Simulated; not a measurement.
# SiS (singlet): one geometry, many settings at distance Si1–S2 = 6.716 Å, part 2 of 2

Gaussian basis; the settings change from run to run. Earlier steps stand in the parts before.

### Step 8. HF/STO-3G

Input file in.yaml:

```yaml
crystal:
  periodic: [false, false, false]
  atoms:
    - {symbol: Si, position_ang: [0.000000, 0.000000, 0.000000]}
    - {symbol: S, position_ang: [0.000000, 0.000000, 6.716000]}
basis:
  gaussian: {orbitals: STO-3G}
magnetization: {spin_polarized: false}
hamiltonian: {xc: hf}
scf: {lower_state_search: full}
output: {orbitals: {seedname: orbitals}}
```

Launch:

```
$ dft run in.yaml --threads 1 --pin off --events-out ev --progress --plain --max-ram 2393MiB
```

Output:

```text
Functional definition: HF
  name "HF"
  cite "Fock, Z. Phys. 61, 126 (1930) doi:10.1007/BF01340294"
  parent pbe
  exchange = exact_x
  correlation = 0
178 factors; integrals over basis functions are off by at most 1.6e-6 eV
mean field evaluation 1: about -18429.3591 eV, gradient 7.7e0 eV
mean field evaluation 2: about -18429.3591 eV, gradient 7.7e0 eV
mean field evaluation 4: about -18284.3231 eV, gradient 1.9e1 eV
mean field evaluation 8: about -18460.6621 eV, gradient 2.1e-1 eV
mean field evaluation 16: about -18460.6613 eV, gradient 2.7e-3 eV
mean field evaluation 32: about -18460.6560 eV, gradient 1.6e-2 eV
mean field evaluation 64: about -18460.6546 eV, gradient 4.1e-1 eV
mean field evaluation 96: about -18284.1820 eV, gradient 2.3e1 eV
mean field -18460.66265911 eV, -678.4168396358 hartree, gradient 7.7e-6 eV, S^2 0.000000; 4 other end points of the search recorded, 0 dependent functions left out
reference -18460.66265911 eV, -678.4168396358 hartree; 15, 15 occupied and 3, 3 virtual orbitals, 178 factors
Total energy: -18460.66265911 eV, -678.4168396358 hartree
```

Wall time 0.12 s (1 thread of Arm Neoverse V1, shared host).

### Step 9. CCSDT(Q)/B on UHF/cc-pVDZ

Input file in.yaml:

```yaml
crystal:
  periodic: [false, false, false]
  atoms:
    - {symbol: Si, position_ang: [0.000000, 0.000000, 0.000000]}
    - {symbol: S, position_ang: [0.000000, 0.000000, 6.716000]}
basis:
  gaussian: {orbitals: cc-pVDZ, fitting: {mean_field: def2-universal-jkfit}}
magnetization: {spin_polarized: true, initial_magnetization: 0}
correlation: {method: ccsdt_q_b, electrons: outside_noble_gas}
```

Launched as before.

Output, shortened:

```text
Functional definition: HF
  name "HF"
  cite "Fock, Z. Phys. 61, 126 (1930) doi:10.1007/BF01340294"
  parent pbe
[...]
256 factors; integrals over basis functions are off by at most 1.8e-2 eV
[...]
mean field -18676.45393411 eV, -686.3470227235 hartree, gradient 2.1e-6 eV, S^2 2.017861; 40 other end points of the search recorded, 0 dependent functions left out
determinant -18676.45393411 eV, -686.3470227235 hartree, with singles and doubles -18680.98819723 eV, -686.5136538197 hartree
determinant -18676.45155989 eV, -686.3469354724 hartree, with singles and doubles -18680.98616111 eV, -686.5135789937 hartree
determinant -18676.45062781 eV, -686.3469012190 hartree, with singles and doubles -18680.98533766 eV, -686.5135487322 hartree
determinant -18676.44830115 eV, -686.3468157158 hartree, with singles and doubles -18680.98323884 eV, -686.5134716021 hartree
[...]
determinant -18676.44830115 eV, -686.3468157158 hartree, with singles and doubles -18680.98345622 eV, -686.5134795908 hartree
determinant -18676.44828505 eV, -686.3468151244 hartree, with singles and doubles -18680.98339657 eV, -686.5134773985 hartree
determinant -18672.46932754 eV, -686.2005911327 hartree, with singles and doubles -18678.29306169 eV, -686.4146094152 hartree
10 core orbitals not correlated: weight in the atoms' cores, before any rotation towards them, 1.000 or more for the frozen orbitals, at most 0.000 for the correlated occupied ones
reference -18676.45393411 eV, -686.3470227235 hartree; 5, 5 occupied and 21, 21 virtual orbitals, 256 factors
second order -3.50349848 eV of doubles, -0.00000000 eV of singles
cycle   1  -4.24969008 eV  change   -7.5e-1 eV  update   7.1e-2
[...]
cycle  26  -4.61040469 eV  change    3.9e-8 eV  update   9.4e-7
perturbative correction -0.00373457 eV, -0.0001372428 hartree
Total energy: -18681.06807337 eV, -686.5165892137 hartree
```

It took 19 s on 1 thread of Arm Neoverse V1, shared host.

From the report: ⟨S²⟩ of the determinant 2.018 (pure singlet: 0.00); correlation -4.6141 eV; T1 0.008; largest double amplitude 0.11. The determinant is far from a pure spin state, so its energy mixes those of several spin states (harmless only where they are near-degenerate, as at dissociation).

### Step 10. CCSD(T) on UHF/cc-pVDZ

Input file in.yaml:

```yaml
crystal:
  periodic: [false, false, false]
  atoms:
    - {symbol: Si, position_ang: [0.000000, 0.000000, 0.000000]}
    - {symbol: S, position_ang: [0.000000, 0.000000, 6.716000]}
basis:
  gaussian: {orbitals: cc-pVDZ}
magnetization: {spin_polarized: true, initial_magnetization: 0}
correlation: {method: ccsd_t, electrons: all}
output: {forces: true}
```

Same command.

Output, shortened:

```text
Functional definition: HF
  name "HF"
  cite "Fock, Z. Phys. 61, 126 (1930) doi:10.1007/BF01340294"
  parent pbe
[...]
377 factors; integrals over basis functions are off by at most 1.2e-4 eV
[...]
mean field -18676.45382467 eV, -686.3470187014 hartree, gradient 6.4e-6 eV, S^2 2.017862; 51 other end points of the search recorded, 0 dependent functions left out
determinant -18676.45382467 eV, -686.3470187014 hartree, with singles and doubles -18681.26979207 eV, -686.5240022391 hartree
determinant -18676.45145638 eV, -686.3469316684 hartree, with singles and doubles -18681.26772479 eV, -686.5239262679 hartree
determinant -18676.45053041 eV, -686.3468976398 hartree, with singles and doubles -18681.26690578 eV, -686.5238961698 hartree
determinant -18676.44819953 eV, -686.3468119815 hartree, with singles and doubles -18681.26483879 eV, -686.5238202093 hartree
[...]
determinant -18676.44819953 eV, -686.3468119815 hartree, with singles and doubles -18681.26485287 eV, -686.5238207269 hartree
determinant -18676.44817368 eV, -686.3468110314 hartree, with singles and doubles -18681.26478494 eV, -686.5238182306 hartree
determinant -18672.46916339 eV, -686.2005851004 hartree, with singles and doubles -18678.56347734 eV, -686.4245470073 hartree
reference -18676.45382467 eV, -686.3470187014 hartree; 15, 15 occupied and 21, 21 virtual orbitals, 377 factors
second order -3.81212445 eV of doubles, -0.00000000 eV of singles
cycle   1  -4.81597862 eV  change    8.8e-7 eV  update   1.9e-6
[...]
cycle   3  -4.81597612 eV  change   -4.9e-9 eV  update   3.4e-9
perturbative correction -0.06654551 eV, -0.0024455023 hartree
[...]
Total energy: -18681.33634629 eV, -686.5264480616 hartree
Atom 0 at     0.000000     0.000000     0.000000 Å, force     0.000000    -0.000000     0.003202 eV/Å
Atom 1 at     0.000000     0.000000     6.716000 Å, force     0.000000     0.000000    -0.003202 eV/Å
Dipole moment:    -0.000000    -0.000000     0.004004 e Å
```

Wall time 49 s (1 thread of Arm Neoverse V1, shared host).

From the report: ⟨S²⟩ of the determinant 2.018 (pure singlet: 0.00); correlation -4.8825 eV; T1 0.005; largest double amplitude 0.11. The determinant is far from a pure spin state, so its energy mixes those of several spin states (harmless only where they are near-degenerate, as at dissociation).

### Step 11. All runs side by side

 † marks a result that the program doubts.

```tsv
level	correlated	functions	energy (eV)	time
CISD/cc-pVDZ	valence	36	-18677.4701	2 s
MRCISD+Q(relaxed)(4,4)/def2-SVP	outside noble gas	36	-18674.7921	0.9 s
BCCD(T)/cc-pVDZ (on B3LYP orbitals) †	outside noble gas	36	-18678.4426	10 s
CCSDT(Q)/B on UHF/6-31G	outside noble gas	26	-18676.4480	60 s
CCSD(T) on RHF/x2c-TZVPPall	outside noble gas	84	-18726.2761	17 s
CISD/6-31G	all	26	-18675.1366	3 s
HF/STO-3G		18	-18460.6627	0.12 s
CCSDT(Q)/B on UHF/cc-pVDZ	outside noble gas	36	-18681.0681	19 s
CCSD(T) on UHF/cc-pVDZ	all	36	-18681.3363	49 s
```

### Step 12. What came out

What follows sums up all 2 parts.

| quantity | value |
| --- | --- |
| runs | 9 |
| quickest | HF/STO-3G, 0.12 s |
| slowest | CCSDT(Q)/B on UHF/6-31G, 60 s |

What this shows: Total energies in different bases, with other cores or another treatment of relativity can't be set against each other. CCSDT(Q)/B on UHF/6-31G took 500 times as long as HF/STO-3G; the jobs differ in more than the method.
